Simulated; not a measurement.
# BSiP (triplet): PBE, r2SCAN, PBE0, B3LYP, wB97M-V, B2PLYP over vertical spin and charge gaps, cc-pVTZ, part 2 of 3

Gaussian basis; cc-pVTZ, all electrons in the functionals, frozen cores in the correlation of double hybrids and RPA. Earlier steps stand in the parts before.

**16. PBE0, charge 1, quartet**

File in.yaml:

```yaml
crystal:
  periodic: [false, false, false]
  atoms:
    - {symbol: B, position_ang: [0.000000, -1.336957, 0.188448]}
    - {symbol: P, position_ang: [0.000000, 0.294228, 0.979363]}
    - {symbol: Si, position_ang: [0.000000, 0.190151, -1.152618]}
basis:
  gaussian: {orbitals: cc-pVTZ}
total_charge: 1
magnetization: {spin_polarized: true, initial_magnetization: 3}
hamiltonian: {xc: {name: PBE0}}
output: {orbitals: {seedname: orbitals}}
```

On the command line:

```
> dft run in.yaml --threads 2 --pin off --events-out ev --progress --plain --max-ram 24576MiB --backend cuda --devices 0, --max-vram 18GiB
```

Log, cut to the lines that bear on the results:

```text
Functional definition: PBE0
  name "PBE0"
  cite "Adamo & Barone, J. Chem. Phys. 110, 6158 (1999) doi:10.1063/1.478522"
  cite "Perdew, Burke & Ernzerhof, Phys. Rev. Lett. 77, 3865 (1996) doi:10.1103/PhysRevLett.77.3865"
  parent pbe
[...]
780 factors; their error is unknown
[...]
mean field -17822.52672318 eV, -654.9657765343 hartree, gradient 3.8e-5 eV, S^2 3.765219; 1 other end points of the search recorded, 0 dependent functions left out
reference -17822.52674734 eV, -654.9657774221 hartree; 18, 15 occupied and 80, 83 virtual orbitals, 780 factors
Total energy: -17822.52674734 eV, -654.9657774221 hartree
```

Run time: 12 s. Hardware: 1 × H100 (card shared with other runs) with 2 threads of AMD EPYC 7R13, shared host; peak host memory 0.78 GiB.

From the report: ⟨S²⟩ of the determinant 3.765 (pure quartet: 3.75).

From charge 0, triplet: +898.8 kJ/mol.

**17. B3LYP, charge 0, triplet**

in.yaml: that of step 16 with these lines changed.

```diff
@@ -8,5 +8,3 @@
   gaussian: {orbitals: cc-pVTZ}
-total_charge: 1
-magnetization: {spin_polarized: true, initial_magnetization: 3}
-hamiltonian: {xc: {name: PBE0}}
-output: {orbitals: {seedname: orbitals}}
+magnetization: {spin_polarized: true, initial_magnetization: 2}
+hamiltonian: {xc: {name: B3LYP}}
```

Same command.

Log, cut to the lines that bear on the results:

```text
Functional definition: B3LYP
  name "B3LYP"
  cite "Stephens, Devlin, Chabalowski & Frisch, J. Phys. Chem. 98, 11623 (1994) doi:10.1021/j100096a001"
  cite "Becke, Phys. Rev. A 38, 3098 (1988) doi:10.1103/PhysRevA.38.3098"
  cite "Lee, Yang & Parr, Phys. Rev. B 37, 785 (1988) doi:10.1103/PhysRevB.37.785"
  cite "Vosko, Wilk & Nusair, Can. J. Phys. 58, 1200 (1980) doi:10.1139/p80-159"
[...]
764 factors; their error is unknown
[...]
mean field -17840.48108337 eV, -655.6255871013 hartree, gradient 3.3e-5 eV, S^2 2.010325; 0 other end points of the search recorded, 0 dependent functions left out
reference -17840.48127528 eV, -655.6255941540 hartree; 18, 16 occupied and 80, 82 virtual orbitals, 764 factors
Total energy: -17840.48127528 eV, -655.6255941540 hartree
```

Wall time 9 s (1 × H100 (card shared with other runs) with 2 threads of AMD EPYC 7R13, shared host); peak host memory 0.78 GiB.

From the report: ⟨S²⟩ of the determinant 2.010 (pure triplet: 2.00).

**18. B3LYP, charge 0, singlet**

in.yaml: that of step 17 with these lines changed.

```diff
@@ -8,3 +8,3 @@
   gaussian: {orbitals: cc-pVTZ}
-magnetization: {spin_polarized: true, initial_magnetization: 2}
+magnetization: {spin_polarized: true, initial_magnetization: 0}
 hamiltonian: {xc: {name: B3LYP}}
```

On the command line:

```
> dft run in.yaml --threads 1 --pin off --events-out ev --progress --plain --max-ram 4096MiB --backend cpu
```

Log, cut to the lines that bear on the results:

```text
Functional definition: B3LYP
  name "B3LYP"
  cite "Stephens, Devlin, Chabalowski & Frisch, J. Phys. Chem. 98, 11623 (1994) doi:10.1021/j100096a001"
  cite "Becke, Phys. Rev. A 38, 3098 (1988) doi:10.1103/PhysRevA.38.3098"
  cite "Lee, Yang & Parr, Phys. Rev. B 37, 785 (1988) doi:10.1103/PhysRevB.37.785"
  cite "Vosko, Wilk & Nusair, Can. J. Phys. 58, 1200 (1980) doi:10.1139/p80-159"
[...]
764 factors; their error is unknown
[...]
mean field -17840.70702541 eV, -655.6338903183 hartree, gradient 1.6e-5 eV, S^2 0.508994; 8 other end points of the search recorded, 0 dependent functions left out
reference -17840.70721692 eV, -655.6338973562 hartree; 17, 17 occupied and 81, 81 virtual orbitals, 764 factors
Total energy: -17840.70721692 eV, -655.6338973562 hartree
```

Run time: 8.5 s. Hardware: 1 thread of AMD EPYC 7R13, shared host.

From the report: ⟨S²⟩ of the determinant 0.509 (pure singlet: 0.00). The determinant is far from a pure spin state, so its energy mixes those of several spin states (harmless only where they are near-degenerate, as at dissociation).

From charge 0, triplet: -21.8 kJ/mol.

**19. B3LYP, charge 0, quintet**

in.yaml: that of step 18 with these lines changed.

```diff
@@ -8,3 +8,3 @@
   gaussian: {orbitals: cc-pVTZ}
-magnetization: {spin_polarized: true, initial_magnetization: 0}
+magnetization: {spin_polarized: true, initial_magnetization: 4}
 hamiltonian: {xc: {name: B3LYP}}
```

On the command line:

```
> dft run in.yaml --threads 2 --pin off --events-out ev --progress --plain --max-ram 24576MiB --backend cuda --devices 0, --max-vram 18GiB
```

Log, cut to the lines that bear on the results:

```text
Functional definition: B3LYP
  name "B3LYP"
  cite "Stephens, Devlin, Chabalowski & Frisch, J. Phys. Chem. 98, 11623 (1994) doi:10.1021/j100096a001"
  cite "Becke, Phys. Rev. A 38, 3098 (1988) doi:10.1103/PhysRevA.38.3098"
  cite "Lee, Yang & Parr, Phys. Rev. B 37, 785 (1988) doi:10.1103/PhysRevB.37.785"
  cite "Vosko, Wilk & Nusair, Can. J. Phys. 58, 1200 (1980) doi:10.1139/p80-159"
[...]
764 factors; their error is unknown
[...]
mean field -17837.76869073 eV, -655.5259085105 hartree, gradient 9.9e-6 eV, S^2 6.010656; 3 other end points of the search recorded, 0 dependent functions left out
reference -17837.76888585 eV, -655.5259156809 hartree; 19, 15 occupied and 79, 83 virtual orbitals, 764 factors
Total energy: -17837.76888585 eV, -655.5259156809 hartree
```

It took 8 s on 1 × H100 (card shared with other runs) with 2 threads of AMD EPYC 7R13, shared host; peak host memory 0.77 GiB.

From the report: ⟨S²⟩ of the determinant 6.011 (pure quintet: 6.00).

From charge 0, triplet: +261.7 kJ/mol.

**20. B3LYP, charge 1, doublet**

in.yaml: that of step 19 with these lines changed.

```diff
@@ -8,3 +8,4 @@
   gaussian: {orbitals: cc-pVTZ}
-magnetization: {spin_polarized: true, initial_magnetization: 4}
+total_charge: 1
+magnetization: {spin_polarized: true, initial_magnetization: 1}
 hamiltonian: {xc: {name: B3LYP}}
```

Launched as before.

Log, cut to the lines that bear on the results:

```text
Functional definition: B3LYP
  name "B3LYP"
  cite "Stephens, Devlin, Chabalowski & Frisch, J. Phys. Chem. 98, 11623 (1994) doi:10.1021/j100096a001"
  cite "Becke, Phys. Rev. A 38, 3098 (1988) doi:10.1103/PhysRevA.38.3098"
  cite "Lee, Yang & Parr, Phys. Rev. B 37, 785 (1988) doi:10.1103/PhysRevB.37.785"
  cite "Vosko, Wilk & Nusair, Can. J. Phys. 58, 1200 (1980) doi:10.1139/p80-159"
[...]
764 factors; their error is unknown
[...]
mean field -17832.19308092 eV, -655.3210086291 hartree, gradient 2.7e-5 eV, S^2 0.872926; 4 other end points of the search recorded, 0 dependent functions left out
reference -17832.19327773 eV, -655.3210158618 hartree; 17, 16 occupied and 81, 82 virtual orbitals, 764 factors
Total energy: -17832.19327773 eV, -655.3210158618 hartree
```

It took 9 s on 1 × H100 (card shared with other runs) with 2 threads of AMD EPYC 7R13, shared host; peak host memory 0.78 GiB.

From the report: ⟨S²⟩ of the determinant 0.873 (pure doublet: 0.75).

From charge 0, triplet: +799.7 kJ/mol.

**21. B3LYP, charge 1, quartet**

in.yaml: that of step 20 with these lines changed.

```diff
@@ -9,3 +9,3 @@
 total_charge: 1
-magnetization: {spin_polarized: true, initial_magnetization: 1}
+magnetization: {spin_polarized: true, initial_magnetization: 3}
 hamiltonian: {xc: {name: B3LYP}}
```

Same command.

Log, cut to the lines that bear on the results:

```text
Functional definition: B3LYP
  name "B3LYP"
  cite "Stephens, Devlin, Chabalowski & Frisch, J. Phys. Chem. 98, 11623 (1994) doi:10.1021/j100096a001"
  cite "Becke, Phys. Rev. A 38, 3098 (1988) doi:10.1103/PhysRevA.38.3098"
  cite "Lee, Yang & Parr, Phys. Rev. B 37, 785 (1988) doi:10.1103/PhysRevB.37.785"
  cite "Vosko, Wilk & Nusair, Can. J. Phys. 58, 1200 (1980) doi:10.1139/p80-159"
[...]
764 factors; their error is unknown
[...]
mean field -17831.12219591 eV, -655.2816543308 hartree, gradient 2.9e-5 eV, S^2 3.759632; 1 other end points of the search recorded, 0 dependent functions left out
reference -17831.12239082 eV, -655.2816614937 hartree; 18, 15 occupied and 80, 83 virtual orbitals, 764 factors
Total energy: -17831.12239082 eV, -655.2816614937 hartree
```

Wall time 5.5 s (1 × H100 (card shared with other runs) with 2 threads of AMD EPYC 7R13, shared host); peak host memory 0.79 GiB.

From the report: ⟨S²⟩ of the determinant 3.760 (pure quartet: 3.75).

From charge 0, triplet: +903.0 kJ/mol.

**22. wB97M-V, charge 0, triplet**

in.yaml: that of step 21 with these lines changed.

```diff
@@ -8,4 +8,4 @@
   gaussian: {orbitals: cc-pVTZ}
-total_charge: 1
-magnetization: {spin_polarized: true, initial_magnetization: 3}
-hamiltonian: {xc: {name: B3LYP}}
+magnetization: {spin_polarized: true, initial_magnetization: 2}
+hamiltonian: {xc: {name: wB97M-V}}
+output: {orbitals: {seedname: orbitals}}
```

Same command.

Log, cut to the lines that bear on the results:

```text
Functional definition: wB97M-V
  name "wB97M-V"
  cite "Mardirossian & Head-Gordon, J. Chem. Phys. 144, 214110 (2016) doi:10.1063/1.4952647"
  cite "Becke, J. Chem. Phys. 107, 8554 (1997) doi:10.1063/1.475007"
  cite "Vydrov & Van Voorhis, J. Chem. Phys. 133, 244103 (2010) doi:10.1063/1.3521275"
  # Of w^i u^j: cxij and so on, Table III.
[...]
  gx(w, u) = 1 - cx + cx01*u + cx10*w
[...]
      + integral(e_c_pw_mod_opposite_spin*gos(b97_w_opposite, b97_u_opposite)) + vv10(b, c)
761 factors; their error is unknown
136 factors; integrals over basis functions are off by at most 4.0e-5 eV
[...]
mean field -17838.18534370 eV, -655.5412202245 hartree, gradient 6.1e-5 eV, S^2 2.011724; 2 other end points of the search recorded, 0 dependent functions left out
reference -17838.18537550 eV, -655.5412213932 hartree; 18, 16 occupied and 80, 82 virtual orbitals, 761 factors
Total energy: -17838.18537550 eV, -655.5412213932 hartree
```

Run time: 11 s. Hardware: 1 × H100 (card shared with other runs) with 2 threads of AMD EPYC 7R13, shared host; peak host memory 0.84 GiB.

From the report: ⟨S²⟩ of the determinant 2.012 (pure triplet: 2.00).

**23. wB97M-V, charge 0, singlet**

in.yaml: that of step 22 with these lines changed.

```diff
@@ -8,3 +8,3 @@
   gaussian: {orbitals: cc-pVTZ}
-magnetization: {spin_polarized: true, initial_magnetization: 2}
+magnetization: {spin_polarized: true, initial_magnetization: 0}
 hamiltonian: {xc: {name: wB97M-V}}
```

On the command line:

```
> dft run in.yaml --threads 1 --pin off --events-out ev --progress --plain --max-ram 4096MiB --backend cpu
```

Log, cut to the lines that bear on the results:

```text
Functional definition: wB97M-V
  name "wB97M-V"
  cite "Mardirossian & Head-Gordon, J. Chem. Phys. 144, 214110 (2016) doi:10.1063/1.4952647"
  cite "Becke, J. Chem. Phys. 107, 8554 (1997) doi:10.1063/1.475007"
  cite "Vydrov & Van Voorhis, J. Chem. Phys. 133, 244103 (2010) doi:10.1063/1.3521275"
  # Of w^i u^j: cxij and so on, Table III.
[...]
  gx(w, u) = 1 - cx + cx01*u + cx10*w
[...]
      + integral(e_c_pw_mod_opposite_spin*gos(b97_w_opposite, b97_u_opposite)) + vv10(b, c)
761 factors; their error is unknown
136 factors; integrals over basis functions are off by at most 4.0e-5 eV
[...]
mean field -17838.50544079 eV, -655.5529835758 hartree, gradient 7.0e-6 eV, S^2 0.027784; 7 other end points of the search recorded, 0 dependent functions left out
reference -17838.50547304 eV, -655.5529847609 hartree; 17, 17 occupied and 81, 81 virtual orbitals, 761 factors
Total energy: -17838.50547304 eV, -655.5529847609 hartree
```

It took 43 s on 1 thread of AMD EPYC 7R13, shared host; peak memory 0.4 GiB.

From the report: ⟨S²⟩ of the determinant 0.028 (pure singlet: 0.00).

From charge 0, triplet: -30.9 kJ/mol.

**24. wB97M-V, charge 0, quintet**

in.yaml: that of step 23 with these lines changed.

```diff
@@ -8,4 +8,4 @@
   gaussian: {orbitals: cc-pVTZ}
-magnetization: {spin_polarized: true, initial_magnetization: 0}
+magnetization: {spin_polarized: true, initial_magnetization: 4}
 hamiltonian: {xc: {name: wB97M-V}}
-output: {orbitals: {seedname: orbitals}}
+output: {forces: true, orbitals: {seedname: orbitals}}
```

On the command line:

```
> dft run in.yaml --threads 2 --pin off --events-out ev --progress --plain --max-ram 24576MiB --backend cuda --devices 0, --max-vram 18GiB
```

Log:

```text
Functional definition: wB97M-V
  name "wB97M-V"
  cite "Mardirossian & Head-Gordon, J. Chem. Phys. 144, 214110 (2016) doi:10.1063/1.4952647"
  cite "Becke, J. Chem. Phys. 107, 8554 (1997) doi:10.1063/1.475007"
  cite "Vydrov & Van Voorhis, J. Chem. Phys. 133, 244103 (2010) doi:10.1063/1.3521275"
  # Of w^i u^j: cxij and so on, Table III.
  parameter omega = 0.3/bohr
  parameter cx = 0.15
  parameter cx01 = 1.007
  parameter cx10 = 0.259
  parameter css00 = 0.443
  parameter css04 = -1.437
  parameter css10 = -4.535
  parameter css20 = -3.390
  parameter css43 = 4.278
  parameter cos00 = 1.000
  parameter cos10 = 1.358
  parameter cos20 = 2.924
  parameter cos21 = -8.812
  parameter cos60 = -1.390
  parameter cos61 = 9.142
  parameter b = 6.0
  parameter c = 0.01
  gx(w, u) = 1 - cx + cx01*u + cx10*w
  gss(w, u) = css00 + css04*u^4 + css10*w + css20*w^2 + css43*w^4*u^3
  gos(w, u) = cos00 + cos10*w + (cos20 + cos21*u)*w^2 + (cos60 + cos61*u)*w^6
  exchange = spin_sum(e_x_unif_sr(omega)*gx(b97_w, b97_u_x)) + cx*exact_x_sr(omega) + exact_x_lr(omega)
  correlation = spin_sum(e_c_pw_mod_same_spin*gss(b97_w, b97_u_same))
      + integral(e_c_pw_mod_opposite_spin*gos(b97_w_opposite, b97_u_opposite)) + vv10(b, c)
761 factors; their error is unknown
136 factors; integrals over basis functions are off by at most 4.0e-5 eV
mean field evaluation 1: about -17834.2661 eV, gradient 9.9e0 eV
mean field evaluation 2: about -17834.7045 eV, gradient 7.5e0 eV
mean field evaluation 4: about -17835.1907 eV, gradient 9.6e-1 eV
mean field evaluation 8: about -17835.2441 eV, gradient 1.4e-1 eV
mean field evaluation 16: about -17835.3028 eV, gradient 1.8e-3 eV
mean field evaluation 32: about -17835.2903 eV, gradient 9.8e-1 eV
mean field -17835.30277978 eV, -655.4352879545 hartree, gradient 9.5e-6 eV, S^2 6.009345; 3 other end points of the search recorded, 0 dependent functions left out
the calculation of the forces begins
reference -17835.30281076 eV, -655.4352890930 hartree; 19, 15 occupied and 79, 83 virtual orbitals, 761 factors
Total energy: -17835.30281076 eV, -655.4352890930 hartree
Atom 0 at     0.000000    -1.336957     0.188448 Å, force     0.000000    -0.456529     0.033352 eV/Å
Atom 1 at     0.000000     0.294228     0.979363 Å, force     0.000000     0.351644     1.810170 eV/Å
Atom 2 at     0.000000     0.190151    -1.152618 Å, force     0.000000     0.104884    -1.843522 eV/Å
Dipole moment:    -0.000000     0.077683    -0.101343 e Å
```

Wall time 19 s (1 × H100 (card shared with other runs) with 2 threads of AMD EPYC 7R13, shared host); peak host memory 0.85 GiB.

From the report: ⟨S²⟩ of the determinant 6.009 (pure quintet: 6.00).

From charge 0, triplet: +278.1 kJ/mol.

**25. wB97M-V, charge 1, doublet**

in.yaml: that of step 24 with these lines changed.

```diff
@@ -8,4 +8,5 @@
   gaussian: {orbitals: cc-pVTZ}
-magnetization: {spin_polarized: true, initial_magnetization: 4}
+total_charge: 1
+magnetization: {spin_polarized: true, initial_magnetization: 1}
 hamiltonian: {xc: {name: wB97M-V}}
-output: {forces: true, orbitals: {seedname: orbitals}}
+output: {orbitals: {seedname: orbitals}}
```

Same command.

Log, cut to the lines that bear on the results:

```text
Functional definition: wB97M-V
  name "wB97M-V"
  cite "Mardirossian & Head-Gordon, J. Chem. Phys. 144, 214110 (2016) doi:10.1063/1.4952647"
  cite "Becke, J. Chem. Phys. 107, 8554 (1997) doi:10.1063/1.475007"
  cite "Vydrov & Van Voorhis, J. Chem. Phys. 133, 244103 (2010) doi:10.1063/1.3521275"
  # Of w^i u^j: cxij and so on, Table III.
[...]
  gx(w, u) = 1 - cx + cx01*u + cx10*w
[...]
      + integral(e_c_pw_mod_opposite_spin*gos(b97_w_opposite, b97_u_opposite)) + vv10(b, c)
761 factors; their error is unknown
136 factors; integrals over basis functions are off by at most 4.0e-5 eV
[...]
mean field -17830.04456123 eV, -655.2420519870 hartree, gradient 2.3e-5 eV, S^2 0.814296; 6 other end points of the search recorded, 0 dependent functions left out
reference -17830.04459607 eV, -655.2420532673 hartree; 17, 16 occupied and 81, 82 virtual orbitals, 761 factors
Total energy: -17830.04459607 eV, -655.2420532673 hartree
```

Run time: 8.5 s. Hardware: 1 × H100 (card shared with other runs) with 2 threads of AMD EPYC 7R13, shared host; peak host memory 0.84 GiB.

From the report: ⟨S²⟩ of the determinant 0.814 (pure doublet: 0.75).

From charge 0, triplet: +785.5 kJ/mol.

**26. wB97M-V, charge 1, quartet**

in.yaml: that of step 25 with these lines changed.

```diff
@@ -9,3 +9,3 @@
 total_charge: 1
-magnetization: {spin_polarized: true, initial_magnetization: 1}
+magnetization: {spin_polarized: true, initial_magnetization: 3}
 hamiltonian: {xc: {name: wB97M-V}}
```

Same command.

Log, cut to the lines that bear on the results:

```text
Functional definition: wB97M-V
  name "wB97M-V"
  cite "Mardirossian & Head-Gordon, J. Chem. Phys. 144, 214110 (2016) doi:10.1063/1.4952647"
  cite "Becke, J. Chem. Phys. 107, 8554 (1997) doi:10.1063/1.475007"
  cite "Vydrov & Van Voorhis, J. Chem. Phys. 133, 244103 (2010) doi:10.1063/1.3521275"
  # Of w^i u^j: cxij and so on, Table III.
[...]
  gx(w, u) = 1 - cx + cx01*u + cx10*w
[...]
      + integral(e_c_pw_mod_opposite_spin*gos(b97_w_opposite, b97_u_opposite)) + vv10(b, c)
761 factors; their error is unknown
136 factors; integrals over basis functions are off by at most 4.0e-5 eV
[...]
mean field -17828.82263324 eV, -655.1971469616 hartree, gradient 9.5e-6 eV, S^2 3.761393; 1 other end points of the search recorded, 0 dependent functions left out
reference -17828.82266740 eV, -655.1971482170 hartree; 18, 15 occupied and 80, 83 virtual orbitals, 761 factors
Total energy: -17828.82266740 eV, -655.1971482170 hartree
```

It took 6 s on 1 × H100 (card shared with other runs) with 2 threads of AMD EPYC 7R13, shared host; peak host memory 0.85 GiB.

From the report: ⟨S²⟩ of the determinant 3.761 (pure quartet: 3.75).

From charge 0, triplet: +903.4 kJ/mol.

**27. B2PLYP, charge 0, triplet**

File in.yaml:

```yaml
crystal:
  periodic: [false, false, false]
  atoms:
    - {symbol: B, position_ang: [0.000000, -1.336957, 0.188448]}
    - {symbol: P, position_ang: [0.000000, 0.294228, 0.979363]}
    - {symbol: Si, position_ang: [0.000000, 0.190151, -1.152618]}
basis:
  gaussian: {orbitals: cc-pVTZ}
magnetization: {spin_polarized: true, initial_magnetization: 2}
hamiltonian: {xc: {name: B2PLYP}}
correlation: {electrons: outside_noble_gas}
```

Launched as before.

Log, cut to the lines that bear on the results:

```text
Functional definition: B2PLYP
  name "B2PLYP"
  cite "Grimme, J. Chem. Phys. 124, 034108 (2006) doi:10.1063/1.2148954"
  cite "Becke, Phys. Rev. A 38, 3098 (1988) doi:10.1103/PhysRevA.38.3098"
  cite "Lee, Yang & Parr, Phys. Rev. B 37, 785 (1988) doi:10.1103/PhysRevB.37.785"
[...]
592 factors; integrals over basis functions are off by at most 1.1e-3 eV
[...]
mean field -17829.38536086 eV, -655.2178268200 hartree, gradient 6.4e-6 eV, S^2 2.021981; 4 other end points of the search recorded, 0 dependent functions left out
11 core orbitals not correlated: weight in the atoms' cores, before any rotation towards them, 1.000 or more for the frozen orbitals, at most 0.000 for the correlated occupied ones
reference -17829.38548308 eV, -655.2178313118 hartree; 7, 5 occupied and 80, 82 virtual orbitals, 592 factors
second order -10.65934735 eV of doubles, -0.00000000 eV of singles
Total energy: -17832.26350687 eV, -655.3235967351 hartree
```

Run time: 9.5 s. Hardware: 1 × H100 (card shared with other runs) with 2 threads of AMD EPYC 7R13, shared host; peak host memory 0.76 GiB.

From the report: ⟨S²⟩ of the determinant 2.022 (pure triplet: 2.00).

**28. B2PLYP, charge 0, singlet**

in.yaml: that of step 27 with these lines changed.

```diff
@@ -8,3 +8,3 @@
   gaussian: {orbitals: cc-pVTZ}
-magnetization: {spin_polarized: true, initial_magnetization: 2}
+magnetization: {spin_polarized: true, initial_magnetization: 0}
 hamiltonian: {xc: {name: B2PLYP}}
```

On the command line:

```
> dft run in.yaml --threads 1 --pin off --events-out ev --progress --plain --max-ram 4096MiB --backend cpu
```

Log, cut to the lines that bear on the results:

```text
Functional definition: B2PLYP
  name "B2PLYP"
  cite "Grimme, J. Chem. Phys. 124, 034108 (2006) doi:10.1063/1.2148954"
  cite "Becke, Phys. Rev. A 38, 3098 (1988) doi:10.1103/PhysRevA.38.3098"
  cite "Lee, Yang & Parr, Phys. Rev. B 37, 785 (1988) doi:10.1103/PhysRevB.37.785"
[...]
592 factors; integrals over basis functions are off by at most 1.1e-3 eV
[...]
mean field -17829.52684424 eV, -655.2230262384 hartree, gradient 3.8e-6 eV, S^2 0.681773; 9 other end points of the search recorded, 0 dependent functions left out
11 core orbitals not correlated: weight in the atoms' cores, before any rotation towards them, 1.000 or more for the frozen orbitals, at most 0.000 for the correlated occupied ones
reference -17829.52696629 eV, -655.2230307237 hartree; 6, 6 occupied and 81, 81 virtual orbitals, 592 factors
second order -10.81093125 eV of doubles, -0.00000000 eV of singles
Total energy: -17832.44591773 eV, -655.3303002106 hartree
```

It took 14 s on 1 thread of AMD EPYC 7R13, shared host.

From the report: ⟨S²⟩ of the determinant 0.682 (pure singlet: 0.00). The determinant is far from a pure spin state, so its energy mixes those of several spin states (harmless only where they are near-degenerate, as at dissociation).

From charge 0, triplet: -17.6 kJ/mol.

[end of part 2 of 3]
